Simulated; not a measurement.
**Si₂P (doublet): correlated methods under varied settings at a displaced geometry (v2)**

Aim: run Si₂P (doublet) at one geometry under a spread of methods and options, and see what each costs and gives.

Method: the settings change from run to run; program: unnamed code, Gaussian basis.

31 further runs of the same task are left out: 8 for a known fault of the program, 9 that didn't finish, 14 set aside as unsound or not needed. Runs told in other sessions of the task aren't counted.

**1. What is computed**

The geometry is a PBE0/def2-TZVP stationary point (not a proven minimum) with its atoms shifted at random (size 0.100 Å).

3 atoms, charge 0, spin multiplicity 2.

Atoms are counted from 1 here; the program's logs count them from 0.

Bond lengths: Si1–P2 2.099 Å, P2–Si3 2.123 Å. Angles: Si1–P2–Si3 116.3°.

**2. MP2 on ROHF/def2-SVP**

in.yaml reads:

```yaml
crystal:
  periodic: [false, false, false]
  atoms:
    - {symbol: Si, position_ang: [0.087044, -0.381804, 1.788780]}
    - {symbol: P, position_ang: [-0.077830, 0.714209, 0.006373]}
    - {symbol: Si, position_ang: [-0.001210, -0.405854, -1.795808]}
basis:
  gaussian: {orbitals: def2-SVP}
magnetization: {spin_polarized: false, initial_magnetization: 1}
correlation: {method: mp2, electrons: outside_noble_gas}
accuracy: high
```

Launch:

```console
$ dft run in.yaml --threads 1 --pin off --events-out ev --progress --plain --max-ram 2393MiB
```

What it wrote:

```text
Functional definition: HF
  name "HF"
  cite "Fock, Z. Phys. 61, 126 (1930) doi:10.1007/BF01340294"
  parent pbe
  exchange = exact_x
  correlation = 0
921 factors; integrals over basis functions are off by at most 3.9e-9 eV
mean field evaluation 1: about -24984.8117 eV, gradient 1.1e1 eV
mean field evaluation 2: about -24984.8205 eV, gradient 1.1e1 eV
mean field evaluation 4: about -24985.5204 eV, gradient 2.0e0 eV
mean field evaluation 8: about -24985.5886 eV, gradient 2.6e-1 eV
mean field evaluation 16: about -24985.6184 eV, gradient 7.4e-3 eV
mean field evaluation 32: about -24985.4584 eV, gradient 1.3e-3 eV
mean field evaluation 64: about -24981.8329 eV, gradient 4.4e-1 eV
mean field evaluation 96: about -24982.0861 eV, gradient 1.7e0 eV
mean field evaluation 128: about -24985.1217 eV, gradient 5.7e0 eV
mean field evaluation 160: about -24985.3219 eV, gradient 6.3e0 eV
mean field evaluation 192: about -24985.5698 eV, gradient 8.2e-2 eV
mean field evaluation 224: about -24985.5698 eV, gradient 8.3e-2 eV
mean field -24985.61829843 eV, -918.2045366071 hartree, gradient 2.6e-8 eV, S^2 0.750000; 15 other end points of the search recorded, 0 dependent functions left out
mean field evaluation 256: about -24985.5223 eV, gradient 4.9e0 eV
mean field evaluation 288: about -24986.0761 eV, gradient 5.0e-1 eV
mean field evaluation 320: about -24985.6164 eV, gradient 1.7e-2 eV
15 core orbitals not correlated: weight in the atoms' cores, before any rotation towards them, 1.000 or more for the frozen orbitals, at most 0.000 for the correlated occupied ones
reference -24985.61829843 eV, -918.2045366071 hartree; 7, 6 occupied and 32, 33 virtual orbitals, 921 factors
second order -7.03525961 eV of doubles, -0.08714411 eV of singles
Total energy: -24992.74070215 eV, -918.4662801159 hartree
```

Wall time 8 s (1 thread of AMD EPYC 9R45, shared host).

**3. MP2 on ROHF/cc-pVDZ**

in.yaml: that of step 2 with these lines changed.

```diff
@@ -7,5 +7,5 @@
 basis:
-  gaussian: {orbitals: def2-SVP}
+  gaussian: {orbitals: cc-pVDZ}
 magnetization: {spin_polarized: false, initial_magnetization: 1}
-correlation: {method: mp2, electrons: outside_noble_gas}
-accuracy: high
+correlation: {method: mp2, electrons: valence}
+output: {forces: true}
```

Launched as before.

What it wrote (excerpt; [...] marks lines left out):

```text
Functional definition: HF
  name "HF"
  cite "Fock, Z. Phys. 61, 126 (1930) doi:10.1007/BF01340294"
  parent pbe
[...]
562 factors; integrals over basis functions are off by at most 9.2e-4 eV
[...]
mean field -24993.79085460 eV, -918.5048725065 hartree, gradient 3.1e-6 eV, S^2 0.750000; 17 other end points of the search recorded, 0 dependent functions left out
[...]
15 core orbitals not correlated: weight in the atoms' cores, before any rotation towards them, 1.000 or more for the frozen orbitals, at most 0.000 for the correlated occupied ones
reference -24993.79085460 eV, -918.5048725065 hartree; 7, 6 occupied and 32, 33 virtual orbitals, 562 factors
second order -7.18107606 eV of doubles, -0.08936915 eV of singles
[...]
Total energy: -25001.06129980 eV, -918.7720564397 hartree
Atom 0 at     0.087044    -0.381804     1.788780 Å, force     0.047417    -0.301463     0.571814 eV/Å
Atom 1 at    -0.077830     0.714209     0.006373 Å, force    -0.031911     0.104375    -0.809122 eV/Å
Atom 2 at    -0.001210    -0.405854    -1.795808 Å, force    -0.015505     0.197087     0.237308 eV/Å
Dipole moment:     0.008620    -0.093093    -0.060966 e Å
```

Run time: 4.7 s. Hardware: 1 thread of AMD EPYC 9R45, shared host.

**4. HF (UHF)/def2-mTZVP**

in.yaml reads:

```yaml
crystal:
  periodic: [false, false, false]
  atoms:
    - {symbol: Si, position_ang: [0.087044, -0.381804, 1.788780]}
    - {symbol: P, position_ang: [-0.077830, 0.714209, 0.006373]}
    - {symbol: Si, position_ang: [-0.001210, -0.405854, -1.795808]}
basis:
  gaussian: {orbitals: def2-mTZVP}
magnetization: {spin_polarized: true, initial_magnetization: 1}
hamiltonian: {xc: hf}
accuracy: high
scf: {lower_state_search: off}
output: {forces: true, orbitals: {seedname: orbitals}}
```

The command is unchanged.

What it wrote (excerpt; [...] marks lines left out):

```text
Functional definition: HF
  name "HF"
  cite "Fock, Z. Phys. 61, 126 (1930) doi:10.1007/BF01340294"
  parent pbe
[...]
1107 factors; integrals over basis functions are off by at most 3.2e-9 eV
[...]
mean field -24994.10153952 eV, -918.5162899668 hartree, gradient 8.9e-8 eV, S^2 1.075113; 0 other end points of the search recorded, 0 dependent functions left out
[...]
reference -24994.10153952 eV, -918.5162899668 hartree; 22, 21 occupied and 44, 45 virtual orbitals, 1107 factors
Total energy: -24994.10153952 eV, -918.5162899668 hartree
Atom 0 at     0.087044    -0.381804     1.788780 Å, force     0.043013    -0.255481     0.596152 eV/Å
Atom 1 at    -0.077830     0.714209     0.006373 Å, force    -0.047047     0.379984    -0.219035 eV/Å
Atom 2 at    -0.001210    -0.405854    -1.795808 Å, force     0.004035    -0.124503    -0.377117 eV/Å
Dipole moment:     0.021728    -0.201669    -0.011617 e Å
Checks for a lower state left out: stability, starts, cluster_reference, orbital_swaps, neighbouring_geometries, increment
```

Run time: 1.1 s. Hardware: 1 thread of AMD EPYC 9R45, shared host.

From the report: ⟨S²⟩ of the determinant 1.075 (pure doublet: 0.75).

**5. NEVPT2(1,9)/def2-SVP**

in.yaml reads:

```yaml
crystal:
  periodic: [false, false, false]
  atoms:
    - {symbol: Si, position_ang: [0.087044, -0.381804, 1.788780]}
    - {symbol: P, position_ang: [-0.077830, 0.714209, 0.006373]}
    - {symbol: Si, position_ang: [-0.001210, -0.405854, -1.795808]}
basis:
  gaussian: {orbitals: def2-SVP}
magnetization: {spin_polarized: false, initial_magnetization: 1}
hamiltonian: {pseudopotentials: {relativity: scalar}}
correlation: {method: sc_nevpt2, electrons: outside_noble_gas, active_space: {window: {electrons: 1, orbitals: 9}}}
accuracy: high
```

The command is unchanged.

What it wrote (excerpt; [...] marks lines left out):

```text
Functional definition: HF
  name "HF"
  cite "Fock, Z. Phys. 61, 126 (1930) doi:10.1007/BF01340294"
  parent pbe
[...]
921 factors; integrals over basis functions are off by at most 3.9e-9 eV
[...]
mean field -25035.23025738 eV, -920.0277424701 hartree, gradient 2.0e-8 eV, S^2 0.750000; 15 other end points of the search recorded, 0 dependent functions left out
reference -25035.23025738 eV, -920.0277424701 hartree; 22, 21 occupied and 32, 33 virtual orbitals, 921 factors
state -25035.23025738 eV, -920.0277424701 hartree
state -25035.23025738 eV, -920.0277424701 hartree; corrected -25042.02721880 eV, -920.2775261951 hartree
WARN: 8 active orbitals are nearly empty or full. The corrections depend on them more than the energy does, and are more stable in an active space without them
Total energy: -25042.02721880 eV, -920.2775261951 hartree
Relativity: scalar
```

Wall time 12 s (1 thread of AMD EPYC 9R45, shared host).

From the report: 2 determinants; active occupations 1.00, 0.00, 0.00, 0.00, 0.00, 0.00, 0.00, 0.00, 0.00. The report marks this result as in doubt.

**6. CASSCF(5,4)/cc-pVDZ**

in.yaml reads:

```yaml
crystal:
  periodic: [false, false, false]
  atoms:
    - {symbol: Si, position_ang: [0.087044, -0.381804, 1.788780]}
    - {symbol: P, position_ang: [-0.077830, 0.714209, 0.006373]}
    - {symbol: Si, position_ang: [-0.001210, -0.405854, -1.795808]}
basis:
  gaussian: {orbitals: cc-pVDZ}
magnetization: {spin_polarized: false, initial_magnetization: 1}
correlation: {active_space: {window: {electrons: 5, orbitals: 4}}}
```

The command is unchanged.

What it wrote (excerpt; [...] marks lines left out):

```text
Functional definition: HF
  name "HF"
  cite "Fock, Z. Phys. 61, 126 (1930) doi:10.1007/BF01340294"
  parent pbe
[...]
562 factors; integrals over basis functions are off by at most 9.2e-4 eV
[...]
mean field -24993.79085460 eV, -918.5048725065 hartree, gradient 3.1e-6 eV, S^2 0.750000; 17 other end points of the search recorded, 0 dependent functions left out
reference -24993.79085460 eV, -918.5048725065 hartree; 22, 21 occupied and 32, 33 virtual orbitals, 562 factors
state -24994.51528699 eV, -918.5314949060 hartree
Total energy: -24994.51528699 eV, -918.5314949060 hartree
```

Wall time 5 s (1 thread of AMD EPYC 9R45, shared host).

From the report: 24 determinants; active occupations 1.99, 1.89, 1.00, 0.11.

**7. BCCD(T) on ROHF/cc-pVDZ**

in.yaml: that of step 6 with these lines changed.

```diff
@@ -7,4 +7,4 @@
 basis:
-  gaussian: {orbitals: cc-pVDZ}
+  gaussian: {orbitals: cc-pVDZ, point_charges: [{charge: 1.00, position_ang: [5.013, -0.229, -0.387]}]}
 magnetization: {spin_polarized: false, initial_magnetization: 1}
-correlation: {active_space: {window: {electrons: 5, orbitals: 4}}}
+correlation: {method: bccd_t, electrons: outside_noble_gas, diis_vectors: 12}
```

Same command.

What it wrote (excerpt; [...] marks lines left out):

```text
Functional definition: HF
  name "HF"
  cite "Fock, Z. Phys. 61, 126 (1930) doi:10.1007/BF01340294"
  parent pbe
[...]
562 factors; integrals over basis functions are off by at most 9.2e-4 eV
[...]
mean field -24993.91445355 eV, -918.5094146841 hartree, gradient 7.6e-6 eV, S^2 0.750000; 17 other end points of the search recorded, 0 dependent functions left out
[...]
determinant -24993.91445355 eV, -918.5094146841 hartree, with singles and doubles -25002.15090977 eV, -918.8120988676 hartree
determinant -24993.62847257 eV, -918.4989050772 hartree, with singles and doubles -25001.64293014 eV, -918.7934309605 hartree
determinant -24993.15333707 eV, -918.4814441697 hartree, with singles and doubles -25001.53301357 eV, -918.7893916010 hartree
determinant -24993.11490127 eV, -918.4800316798 hartree, with singles and doubles -25001.44295953 eV, -918.7860821762 hartree
[...]
determinant -24990.44743232 eV, -918.3820040043 hartree, with singles and doubles -24999.24968436 eV, -918.7054808001 hartree
determinant -24993.91445355 eV, -918.5094146841 hartree, with singles and doubles -25002.15885797 eV, -918.8123909586 hartree
determinant -24993.62847257 eV, -918.4989050772 hartree, with singles and doubles -25001.64324626 eV, -918.7934425775 hartree
[...]
15 core orbitals not correlated: weight in the atoms' cores, before any rotation towards them, 1.000 or more for the frozen orbitals, at most 0.000 for the correlated occupied ones
reference -24993.91445355 eV, -918.5094146841 hartree; 7, 6 occupied and 32, 33 virtual orbitals, 562 factors
second order -7.17937271 eV of doubles, -0.08885859 eV of singles
cycle   1  -8.21950431 eV  change    2.5e-2 eV  update   3.0e-2
[...]
cycle  16  -8.22930265 eV  change    1.3e-6 eV  update   1.3e-5
perturbative correction -0.53049266 eV, -0.0194952456 hartree
Total energy: -25002.67424885 eV, -918.8313312240 hartree
```

Run time: 11 s. Hardware: 1 thread of AMD EPYC 9R45, shared host.

From the report: correlation -8.7598 eV; largest double amplitude 0.07.

**8. The runs in one table**

 † marks a result that the program doubts.

| level | correlated | functions | energy (eV) | time |
| --- | --- | --- | --- | --- |
| MP2 on ROHF/def2-SVP | outside noble gas | 54 | -24992.7407 | 8 s |
| MP2 on ROHF/cc-pVDZ | valence | 54 | -25001.0613 | 4.7 s |
| HF (UHF)/def2-mTZVP |  | 66 | -24994.1015 | 1.1 s |
| NEVPT2(1,9)/def2-SVP (relativity set) † | outside noble gas | 54 | -25042.0272 | 12 s |
| CASSCF(5,4)/cc-pVDZ |  | 54 | -24994.5153 | 5 s |
| BCCD(T) on ROHF/cc-pVDZ (beside a point charge) | outside noble gas | 54 | -25002.6742 | 11 s |

**9. Summary of results**

| quantity | value |
| --- | --- |
| runs | 6 |
| quickest | HF (UHF)/def2-mTZVP, 1.1 s |
| slowest | NEVPT2(1,9)/def2-SVP (relativity set) †, 12 s |

What this shows: Total energies in different bases, with other cores or another treatment of relativity can't be set against each other. NEVPT2(1,9)/def2-SVP (relativity set) † took 10 times as long as HF (UHF)/def2-mTZVP; the jobs differ in more than the method.
